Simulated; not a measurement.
**SiNH (singlet): one geometry, many settings at distance Si1–H3 = 2.729 Å**

Aim: run SiNH (singlet) at one geometry under a spread of methods and options, and see what each costs and gives.

Program: an electronic-structure code, Gaussian basis. Level of theory: the settings change from run to run. These are calculated values, not measurements.

19 further runs of the same task are left out: 2 for a known fault of the program, 10 that didn't finish, 7 set aside as unsound or not needed.

## (1) The geometry

The geometry derives from a PBE0/def2-TZVP stationary point (not a proven minimum). One bond is set to the value named and the two fragments are kept rigid.

3 atoms, charge 0, spin multiplicity 1.

Atoms are counted from 1 here; the program's logs count them from 0.

Bond lengths: Si1–N2 1.557 Å.

## (2) CISD/cc-pVTZ

The input, in.yaml:

```yaml
crystal:
  periodic: [false, false, false]
  atoms:
    - {symbol: Si, position_ang: [0.000000, 0.000000, -0.390688]}
    - {symbol: N, position_ang: [0.000000, 0.000000, -1.947623]}
    - {symbol: H, position_ang: [0.000000, 0.000000, 2.338312]}
basis:
  gaussian: {orbitals: cc-pVTZ}
correlation: {active_space: {ras: {orbitals: [5, 0, 67], electrons: 10, max_holes: 2, max_particles: 2}, fixed_orbitals: true}}
accuracy: high
```

On the command line:

```console
dft run in.yaml --threads 1 --pin off --events-out ev --progress --plain --max-ram 2393MiB
```

Standard output:

```text
Functional definition: HF
  name "HF"
  cite "Fock, Z. Phys. 61, 126 (1930) doi:10.1007/BF01340294"
  parent pbe
  exchange = exact_x
  correlation = 0
1119 factors; integrals over basis functions are off by at most 3.2e-9 eV
mean field evaluation 1: about -9343.0973 eV, gradient 5.5e1 eV
mean field evaluation 2: about -9343.1075 eV, gradient 5.5e1 eV
mean field evaluation 4: about -9351.4974 eV, gradient 1.0e1 eV
mean field evaluation 8: about -9352.0237 eV, gradient 2.3e-1 eV
mean field evaluation 16: about -9337.6646 eV, gradient 1.4e1 eV
mean field evaluation 32: about -9342.9129 eV, gradient 8.9e-5 eV
mean field evaluation 64: about -9347.7335 eV, gradient 9.3e0 eV
mean field evaluation 96: about -9337.6481 eV, gradient 1.5e1 eV
mean field -9352.02446617 eV, -343.6805601019 hartree, gradient 5.0e-8 eV, S^2 0.000000; 10 other end points of the search recorded, 0 dependent functions left out
reference -9352.02446617 eV, -343.6805601019 hartree; 11, 11 occupied and 67, 67 virtual orbitals, 1119 factors
state -9361.12465501 eV, -344.0149858734 hartree
Total energy: -9361.12465501 eV, -344.0149858734 hartree
```

Wall time 5.5 s (1 thread of Arm Neoverse V1, shared host).

From the report: 41,734 determinants.

## (3) BCCD(T) on RHF/def2-SVPD

The input, in.yaml:

```yaml
crystal:
  periodic: [false, false, false]
  atoms:
    - {symbol: Si, position_ang: [0.000000, 0.000000, -0.390688]}
    - {symbol: N, position_ang: [0.000000, 0.000000, -1.947623]}
    - {symbol: H, position_ang: [0.000000, 0.000000, 2.338312]}
basis:
  gaussian: {orbitals: def2-SVPD}
magnetization: {spin_polarized: false}
correlation: {method: bccd_t, electrons: all}
scf: {omitted_lower_state_checks: [cluster_reference]}
```

The command is unchanged.

Standard output:

```text
Functional definition: HF
  name "HF"
  cite "Fock, Z. Phys. 61, 126 (1930) doi:10.1007/BF01340294"
  parent pbe
  exchange = exact_x
  correlation = 0
these checks for a lower state are left out or cut short: cluster_reference
503 factors; integrals over basis functions are off by at most 5.1e-4 eV
mean field evaluation 1: about -9338.9734 eV, gradient 5.2e1 eV
mean field evaluation 2: about -9338.9743 eV, gradient 5.2e1 eV
mean field evaluation 4: about -9347.0265 eV, gradient 8.3e0 eV
mean field evaluation 8: about -9347.4408 eV, gradient 6.2e-1 eV
mean field evaluation 16: about -9347.4474 eV, gradient 2.3e-6 eV
mean field evaluation 32: about -9332.9492 eV, gradient 1.3e1 eV
mean field evaluation 64: about -9346.9699 eV, gradient 5.3e0 eV
mean field evaluation 96: about -9341.7527 eV, gradient 9.4e0 eV
mean field evaluation 128: about -9342.4267 eV, gradient 3.7e-5 eV
mean field -9347.44743149 eV, -343.5123571797 hartree, gradient 2.3e-6 eV, S^2 0.000000; 12 other end points of the search recorded, 0 dependent functions left out; unrestricted orbitals would lower it
reference -9347.44743149 eV, -343.5123571797 hartree; 11, 11 occupied and 41, 41 virtual orbitals, 503 factors
second order -9.90328165 eV of doubles, -0.00000000 eV of singles
cycle   1  -8.68679058 eV  change    2.4e-1 eV  update   1.9e-1
cycle   2  -9.47271771 eV  change   -7.9e-1 eV  update   1.3e-1
cycle   3  -9.36003181 eV  change    1.1e-1 eV  update   1.3e-1
cycle   4  -9.62976656 eV  change   -2.7e-1 eV  update   1.2e-1
cycle   5  -9.50619577 eV  change    1.2e-1 eV  update   1.3e-1
cycle   6  -9.67966826 eV  change   -1.7e-1 eV  update   1.3e-1
cycle   7  -9.51747010 eV  change    1.6e-1 eV  update   1.5e-1
cycle   8  -9.66920374 eV  change   -1.5e-1 eV  update   1.6e-1
cycle   9  -9.46619040 eV  change    2.0e-1 eV  update   1.7e-1
cycle  10  -9.61565757 eV  change   -1.5e-1 eV  update   1.8e-1
cycle  11  -9.37134597 eV  change    2.4e-1 eV  update   2.0e-1
cycle  12  -9.52476110 eV  change   -1.5e-1 eV  update   2.2e-1
cycle  13  -9.23991429 eV  change    2.8e-1 eV  update   2.3e-1
cycle  14  -9.50253557 eV  change   -2.6e-1 eV  update   2.3e-1
cycle  15  -9.37169170 eV  change    1.3e-1 eV  update   2.2e-1
cycle  16  -9.58341826 eV  change   -2.1e-1 eV  update   2.1e-1
cycle  17  -9.46358858 eV  change    1.2e-1 eV  update   2.0e-1
cycle  18  -9.64280627 eV  change   -1.8e-1 eV  update   1.8e-1
cycle  19  -9.52885278 eV  change    1.1e-1 eV  update   1.8e-1
cycle  20  -9.68516371 eV  change   -1.6e-1 eV  update   1.7e-1
cycle  21  -9.57764754 eV  change    1.1e-1 eV  update   1.6e-1
cycle  22  -9.71642817 eV  change   -1.4e-1 eV  update   1.5e-1
cycle  23  -9.61562327 eV  change    1.0e-1 eV  update   1.5e-1
cycle  24  -9.74034371 eV  change   -1.2e-1 eV  update   1.4e-1
cycle  25  -9.64605460 eV  change    9.4e-2 eV  update   1.4e-1
cycle  26  -9.75916056 eV  change   -1.1e-1 eV  update   1.3e-1
cycle  27  -9.67096818 eV  change    8.8e-2 eV  update   1.3e-1
cycle  28  -9.77428163 eV  change   -1.0e-1 eV  update   1.2e-1
cycle  29  -9.69170042 eV  change    8.3e-2 eV  update   1.2e-1
cycle  30  -9.78662710 eV  change   -9.5e-2 eV  update   1.1e-1
cycle  31  -9.70917915 eV  change    7.7e-2 eV  update   1.1e-1
cycle  32  -9.79682967 eV  change   -8.8e-2 eV  update   1.1e-1
cycle  33  -9.72407411 eV  change    7.3e-2 eV  update   1.0e-1
cycle  34  -9.80534164 eV  change   -8.1e-2 eV  update   9.9e-2
cycle  35  -9.73688325 eV  change    6.8e-2 eV  update   9.6e-2
cycle  36  -9.81249677 eV  change   -7.6e-2 eV  update   9.3e-2
cycle  37  -9.74798534 eV  change    6.5e-2 eV  update   9.0e-2
cycle  38  -9.81854758 eV  change   -7.1e-2 eV  update   8.7e-2
cycle  39  -9.75767389 eV  change    6.1e-2 eV  update   8.5e-2
cycle  40  -9.82368918 eV  change   -6.6e-2 eV  update   8.2e-2
cycle  41  -9.76617987 eV  change    5.8e-2 eV  update   8.0e-2
cycle  42  -9.82807489 eV  change   -6.2e-2 eV  update   7.7e-2
cycle  43  -9.77368751 eV  change    5.4e-2 eV  update   7.5e-2
cycle  44  -9.83182698 eV  change   -5.8e-2 eV  update   7.3e-2
cycle  45  -9.78034542 eV  change    5.1e-2 eV  update   7.1e-2
cycle  46  -9.83504421 eV  change   -5.5e-2 eV  update   6.9e-2
cycle  47  -9.78627481 eV  change    4.9e-2 eV  update   6.7e-2
cycle  48  -9.83780720 eV  change   -5.2e-2 eV  update   6.5e-2
cycle  49  -9.79157550 eV  change    4.6e-2 eV  update   6.4e-2
cycle  50  -9.84018240 eV  change   -4.9e-2 eV  update   6.2e-2
cycle  51  -9.79633036 eV  change    4.4e-2 eV  update   6.0e-2
cycle  52  -9.84222509 eV  change   -4.6e-2 eV  update   5.9e-2
cycle  53  -9.80060878 eV  change    4.2e-2 eV  update   5.7e-2
cycle  54  -9.84398152 eV  change   -4.3e-2 eV  update   5.6e-2
cycle  55  -9.80446929 eV  change    4.0e-2 eV  update   5.4e-2
cycle  56  -9.84549074 eV  change   -4.1e-2 eV  update   5.3e-2
cycle  57  -9.80796160 eV  change    3.8e-2 eV  update   5.1e-2
cycle  58  -9.84678586 eV  change   -3.9e-2 eV  update   5.0e-2
cycle  59  -9.85080689 eV  change   -4.0e-3 eV  update   4.9e-2
cycle  60  -9.85112252 eV  change   -3.2e-4 eV  update   4.8e-4
cycle  61  -9.85185144 eV  change   -7.3e-4 eV  update   5.4e-4
cycle  62  -9.85336264 eV  change   -1.5e-3 eV  update   6.9e-4
cycle  63  -9.85685649 eV  change   -3.5e-3 eV  update   1.0e-3
cycle  64  -9.86074350 eV  change   -3.9e-3 eV  update   1.7e-3
cycle  65  -9.84004424 eV  change    2.1e-2 eV  update   2.6e-3
cycle  66  -9.84011003 eV  change   -6.6e-5 eV  update   1.9e-3
cycle  67  -9.84881951 eV  change   -8.7e-3 eV  update   1.9e-3
cycle  68  -9.84887705 eV  change   -5.8e-5 eV  update   1.3e-5
cycle  69  -9.84891024 eV  change   -3.3e-5 eV  update   5.4e-6
cycle  70  -9.84891514 eV  change   -4.9e-6 eV  update   1.4e-6
perturbative correction -1.23645646 eV, -0.0454389366 hartree
WARN: these amplitudes may be one of several solutions (largest doubles amplitude 0.42, level shift 3.20 eV)
Total energy: -9358.53280309 eV, -343.9197370721 hartree
Checks for a lower state left out: cluster_reference
```

It took 5.5 s on 1 thread of Arm Neoverse V1, shared host.

From the report: correlation -11.0854 eV; largest double amplitude 0.42. The report flags that the cluster equations may have other roots.

## (4) MRCISD+Q(relaxed)(6,3)/STO-3G

The input, in.yaml:

```yaml
crystal:
  periodic: [false, false, false]
  atoms:
    - {symbol: Si, position_ang: [0.000000, 0.000000, -0.390688]}
    - {symbol: N, position_ang: [0.000000, 0.000000, -1.947623]}
    - {symbol: H, position_ang: [0.000000, 0.000000, 2.338312]}
basis:
  gaussian: {orbitals: STO-3G}
correlation: {method: fic_mrcisd_q_relaxed, electrons: outside_noble_gas, active_space: {window: {electrons: 6, orbitals: 3}}}
scf: {lower_state_search: off}
```

Same command.

Standard output:

```text
Functional definition: HF
  name "HF"
  cite "Fock, Z. Phys. 61, 126 (1930) doi:10.1007/BF01340294"
  parent pbe
  exchange = exact_x
  correlation = 0
these checks for a lower state are left out or cut short: stability, starts, cluster_reference, orbital_swaps, neighbouring_geometries, increment
170 factors; integrals over basis functions are off by at most 3.4e-5 eV
mean field evaluation 1: about -9229.8893 eV, gradient 4.6e1 eV
mean field evaluation 2: about -9229.8962 eV, gradient 4.6e1 eV
mean field evaluation 4: about -9237.9353 eV, gradient 4.5e0 eV
mean field evaluation 8: about -9238.0617 eV, gradient 2.7e-1 eV
mean field -9238.06013073 eV, -339.4924480224 hartree, gradient 2.5e-6 eV, S^2 0.000000; 0 other end points of the search recorded, 0 dependent functions left out
reference -9238.06013073 eV, -339.4924480224 hartree; 11, 11 occupied and 4, 4 virtual orbitals, 170 factors
state -9238.06013073 eV, -339.4924480224 hartree
contracted CI cycle   1: correlation 0.00000000 eV, 0.0000000000 hartree, residual 1.50e1 eV
contracted CI cycle   2: correlation -5.53650711 eV, -0.2034628835 hartree, residual 5.45e0 eV
contracted CI cycle   3: correlation -6.63636764 eV, -0.2438820125 hartree, residual 3.16e0 eV
contracted CI cycle   4: correlation -7.01216431 eV, -0.2576922854 hartree, residual 1.33e0 eV
contracted CI cycle   5: correlation -7.08634949 eV, -0.2604185406 hartree, residual 5.74e-1 eV
contracted CI cycle   6: correlation -7.10192391 eV, -0.2609908897 hartree, residual 3.40e-1 eV
contracted CI cycle   7: correlation -7.10616300 eV, -0.2611466736 hartree, residual 1.51e-1 eV
contracted CI cycle   8: correlation -7.10700493 eV, -0.2611776139 hartree, residual 8.83e-2 eV
contracted CI cycle   9: correlation -7.10732324 eV, -0.2611893117 hartree, residual 4.81e-2 eV
contracted CI cycle  10: correlation -7.10739245 eV, -0.2611918550 hartree, residual 2.33e-2 eV
contracted CI cycle  11: correlation -7.10740941 eV, -0.2611924784 hartree, residual 1.06e-2 eV
contracted CI cycle  12: correlation -7.10741383 eV, -0.2611926405 hartree, residual 5.13e-3 eV
contracted CI cycle  13: correlation -7.10741460 eV, -0.2611926691 hartree, residual 1.74e-3 eV
contracted CI cycle  14: correlation -7.10741472 eV, -0.2611926733 hartree, residual 6.93e-4 eV
contracted CI cycle  15: correlation -7.10741473 eV, -0.2611926738 hartree, residual 2.18e-4 eV
contracted CI cycle  16: correlation -7.10741473 eV, -0.2611926739 hartree, residual 7.71e-5 eV
state -9238.06013073 eV, -339.4924480224 hartree; corrected -9248.22262183 eV, -339.8659126819 hartree
WARN: 3 active orbitals are nearly empty or full. The corrections depend on them more than the energy does, and are more stable in an active space without them
Total energy: -9248.22262183 eV, -339.8659126819 hartree
Checks for a lower state left out: stability, starts, cluster_reference, orbital_swaps, neighbouring_geometries, increment
```

It took 0.33 s on 1 thread of Arm Neoverse V1, shared host.

From the report: 1 determinant; active occupations 2.00, 2.00, 2.00. The report marks this result as in doubt.

## (5) CCSDT(Q)/B on UHF/6-31G

The input, in.yaml:

```yaml
crystal:
  periodic: [false, false, false]
  atoms:
    - {symbol: Si, position_ang: [0.000000, 0.000000, -0.390688]}
    - {symbol: N, position_ang: [0.000000, 0.000000, -1.947623]}
    - {symbol: H, position_ang: [0.000000, 0.000000, 2.338312]}
basis:
  gaussian: {orbitals: 6-31G}
magnetization: {spin_polarized: true, initial_magnetization: 0}
correlation: {method: ccsdt_q_b, electrons: outside_noble_gas}
accuracy: high
```

Launched as before.

Standard output:

```text
Functional definition: HF
  name "HF"
  cite "Fock, Z. Phys. 61, 126 (1930) doi:10.1007/BF01340294"
  parent pbe
  exchange = exact_x
  correlation = 0
518 factors; integrals over basis functions are off by at most 3.6e-9 eV
mean field evaluation 1: about -9340.1053 eV, gradient 3.8e1 eV
mean field evaluation 2: about -9340.1513 eV, gradient 3.8e1 eV
mean field evaluation 4: about -9348.6287 eV, gradient 6.7e0 eV
mean field evaluation 8: about -9349.0942 eV, gradient 1.9e-1 eV
mean field evaluation 16: about -9349.0962 eV, gradient 2.9e-7 eV
mean field evaluation 32: about -9352.4615 eV, gradient 6.8e-4 eV
mean field evaluation 64: about -9352.3002 eV, gradient 1.4e0 eV
mean field evaluation 96: about -9349.0962 eV, gradient 7.1e-7 eV
mean field evaluation 128: about -9352.0469 eV, gradient 8.8e-9 eV
mean field evaluation 160: about -9351.9104 eV, gradient 5.2e0 eV
mean field evaluation 192: about -9352.0469 eV, gradient 8.6e-7 eV
mean field evaluation 224: about -9344.9237 eV, gradient 9.3e0 eV
mean field evaluation 256: about -9347.8665 eV, gradient 7.4e0 eV
mean field evaluation 288: about -9343.3885 eV, gradient 1.7e1 eV
mean field evaluation 320: about -9351.7335 eV, gradient 7.1e-1 eV
mean field evaluation 352: about -9351.7407 eV, gradient 8.2e-1 eV
mean field evaluation 384: about -9346.7976 eV, gradient 9.3e0 eV
mean field evaluation 416: about -9347.1211 eV, gradient 8.8e0 eV
mean field evaluation 448: about -9352.4543 eV, gradient 6.3e-1 eV
mean field evaluation 480: about -9352.4211 eV, gradient 1.6e0 eV
mean field evaluation 512: about -9350.8924 eV, gradient 6.1e0 eV
mean field evaluation 544: about -9352.0249 eV, gradient 1.5e0 eV
mean field evaluation 576: about -9352.4615 eV, gradient 1.9e-4 eV
mean field evaluation 608: about -9352.2380 eV, gradient 2.2e0 eV
mean field evaluation 640: about -9351.0264 eV, gradient 3.1e0 eV
mean field evaluation 672: about -9352.0461 eV, gradient 2.2e-1 eV
mean field evaluation 704: about -9351.9928 eV, gradient 7.8e-1 eV
mean field evaluation 736: about -9351.4657 eV, gradient 2.6e0 eV
mean field evaluation 768: about -9350.9457 eV, gradient 4.0e0 eV
mean field evaluation 800: about -9352.0082 eV, gradient 1.1e0 eV
mean field evaluation 832: about -9349.2529 eV, gradient 1.7e1 eV
mean field evaluation 864: about -9352.0359 eV, gradient 2.9e-1 eV
mean field evaluation 896: about -9348.7028 eV, gradient 5.5e-1 eV
mean field evaluation 928: about -9348.7296 eV, gradient 8.5e-3 eV
mean field evaluation 960: about -9348.2098 eV, gradient 4.8e-3 eV
mean field evaluation 992: about -9344.6114 eV, gradient 1.5e1 eV
mean field evaluation 1024: about -9339.8828 eV, gradient 1.4e1 eV
mean field evaluation 1056: about -9351.5296 eV, gradient 1.1e-4 eV
mean field -9352.46150060 eV, -343.6966208210 hartree, gradient 2.1e-8 eV, S^2 1.540708; 20 other end points of the search recorded, 0 dependent functions left out
determinant -9352.46150060 eV, -343.6966208210 hartree, with singles and doubles -9356.92289037 eV, -343.8605738708 hartree
determinant -9352.04688771 eV, -343.6813840785 hartree, with singles and doubles -9355.98027789 eV, -343.8259335012 hartree
determinant -9351.68815963 eV, -343.6682010644 hartree, with singles and doubles -9356.80883644 eV, -343.8563824665 hartree
determinant -9351.52960691 eV, -343.6623743596 hartree, with singles and doubles -9356.91709443 eV, -343.8603608742 hartree
determinant -9349.05259831 eV, -343.5713459724 hartree, with singles and doubles -9352.14472089 eV, -343.6849793812 hartree
determinant -9352.46150060 eV, -343.6966208210 hartree, with singles and doubles -9356.96329240 eV, -343.8620586181 hartree
determinant -9351.68815963 eV, -343.6682010644 hartree, with singles and doubles -9356.87607430 eV, -343.8588534121 hartree
determinant -9351.52960691 eV, -343.6623743596 hartree, with singles and doubles -9356.94928489 eV, -343.8615438517 hartree
determinant -9349.09618511 eV, -343.5729477579 hartree, with singles and doubles -9356.67884106 eV, -343.8516052241 hartree
6 core orbitals not correlated: weight in the atoms' cores, before any rotation towards them, 1.000 or more for the frozen orbitals, at most 0.000 for the correlated occupied ones
reference -9352.46150060 eV, -343.6966208210 hartree; 5, 5 occupied and 13, 13 virtual orbitals, 518 factors
second order -3.44124032 eV of doubles, -0.00000000 eV of singles
cycle   1  -3.54514770 eV  change   -1.0e-1 eV  update   1.3e-1
cycle   2  -3.98918259 eV  change   -4.4e-1 eV  update   7.1e-2
cycle   3  -4.46858400 eV  change   -4.8e-1 eV  update   6.3e-2
cycle   4  -4.58481998 eV  change   -1.2e-1 eV  update   3.5e-2
cycle   5  -4.69025783 eV  change   -1.1e-1 eV  update   2.2e-2
cycle   6  -4.74162030 eV  change   -5.1e-2 eV  update   1.2e-2
cycle   7  -4.75674349 eV  change   -1.5e-2 eV  update   9.2e-3
cycle   8  -4.77434776 eV  change   -1.8e-2 eV  update   7.7e-3
cycle   9  -4.79025604 eV  change   -1.6e-2 eV  update   6.9e-3
cycle  10  -4.79210319 eV  change   -1.8e-3 eV  update   6.7e-3
cycle  11  -4.80745350 eV  change   -1.5e-2 eV  update   6.4e-3
cycle  12  -4.80920079 eV  change   -1.7e-3 eV  update   5.8e-3
cycle  13  -4.82784077 eV  change   -1.9e-2 eV  update   5.6e-3
cycle  14  -4.90156847 eV  change   -7.4e-2 eV  update   5.0e-3
cycle  15  -4.88971173 eV  change    1.2e-2 eV  update   2.6e-3
cycle  16  -4.89090262 eV  change   -1.2e-3 eV  update   2.0e-3
cycle  17  -4.89203355 eV  change   -1.1e-3 eV  update   1.7e-3
cycle  18  -4.90493394 eV  change   -1.3e-2 eV  update   1.3e-3
cycle  19  -4.90640251 eV  change   -1.5e-3 eV  update   7.1e-4
cycle  20  -4.90798627 eV  change   -1.6e-3 eV  update   4.1e-4
cycle  21  -4.90771650 eV  change    2.7e-4 eV  update   2.6e-4
cycle  22  -4.90696348 eV  change    7.5e-4 eV  update   1.4e-4
cycle  23  -4.90705341 eV  change   -9.0e-5 eV  update   6.7e-5
cycle  24  -4.90724958 eV  change   -2.0e-4 eV  update   4.4e-5
cycle  25  -4.90743089 eV  change   -1.8e-4 eV  update   2.8e-5
cycle  26  -4.90744932 eV  change   -1.8e-5 eV  update   1.6e-5
cycle  27  -4.90744191 eV  change    7.4e-6 eV  update   1.1e-5
cycle  28  -4.90741989 eV  change    2.2e-5 eV  update   7.3e-6
cycle  29  -4.90743080 eV  change   -1.1e-5 eV  update   4.7e-6
cycle  30  -4.90742133 eV  change    9.5e-6 eV  update   2.7e-6
cycle  31  -4.90742378 eV  change   -2.4e-6 eV  update   1.2e-6
cycle  32  -4.90742308 eV  change    7.0e-7 eV  update   6.0e-7
cycle  33  -4.90742267 eV  change    4.1e-7 eV  update   3.8e-7
cycle  34  -4.90742305 eV  change   -3.8e-7 eV  update   1.7e-7
cycle  35  -4.90742290 eV  change    1.5e-7 eV  update   9.9e-8
cycle  36  -4.90742273 eV  change    1.7e-7 eV  update   6.7e-8
cycle  37  -4.90742253 eV  change    2.0e-7 eV  update   4.1e-8
cycle  38  -4.90742244 eV  change    9.2e-8 eV  update   2.5e-8
cycle  39  -4.90742240 eV  change    3.8e-8 eV  update   1.7e-8
cycle  40  -4.90742243 eV  change   -2.8e-8 eV  update   8.0e-9
cycle  41  -4.90742244 eV  change   -1.1e-8 eV  update   4.6e-9
cycle  42  -4.90742246 eV  change   -1.7e-8 eV  update   3.1e-9
cycle  43  -4.90742246 eV  change   -9.0e-9 eV  update   2.1e-9
cycle  44  -4.90742247 eV  change   -3.0e-9 eV  update   1.4e-9
cycle  45  -4.90742247 eV  change   -2.5e-9 eV  update  8.7e-10
cycle  46  -4.90742247 eV  change   3.2e-10 eV  update  5.1e-10
perturbative correction -0.11345067 eV, -0.0041692353 hartree
Total energy: -9357.48237374 eV, -343.8811345057 hartree
```

Run time: 9 s. Hardware: 1 thread of Arm Neoverse V1, shared host.

From the report: ⟨S²⟩ of the determinant 1.541 (pure singlet: 0.00); correlation -5.0209 eV; T1 0.119; largest double amplitude 0.31. The determinant is far from a pure spin state, so its energy mixes those of several spin states (harmless only where they are near-degenerate, as at dissociation).

## (6) The runs in one table

Where basis and cores are those of an earlier FCI/6-31G run (-9357.5066 eV), and the state is the same kind, the miss against it is given. † marks a result that the program doubts.

```tsv
level	correlated	functions	energy (eV)	from FCI (meV)	time
CISD/cc-pVTZ	valence	78	-9361.1247		5.5 s
BCCD(T) on RHF/def2-SVPD †	all	52	-9358.5328		5.5 s
MRCISD+Q(relaxed)(6,3)/STO-3G †	outside noble gas	15	-9248.2226		0.33 s
CCSDT(Q)/B on UHF/6-31G	outside noble gas	24	-9357.4824	24.2	9 s
```

## (7) Outcome

```
quantity                                    value
    runs                                        4
quickest  MRCISD+Q(relaxed)(6,3)/STO-3G †, 0.33 s
 slowest             CCSDT(Q)/B on UHF/6-31G, 9 s
```

What this shows: Total energies in different bases, with other cores or another treatment of relativity can't be set against each other. CCSDT(Q)/B on UHF/6-31G took 27 times as long as MRCISD+Q(relaxed)(6,3)/STO-3G †; the jobs differ in more than the method.
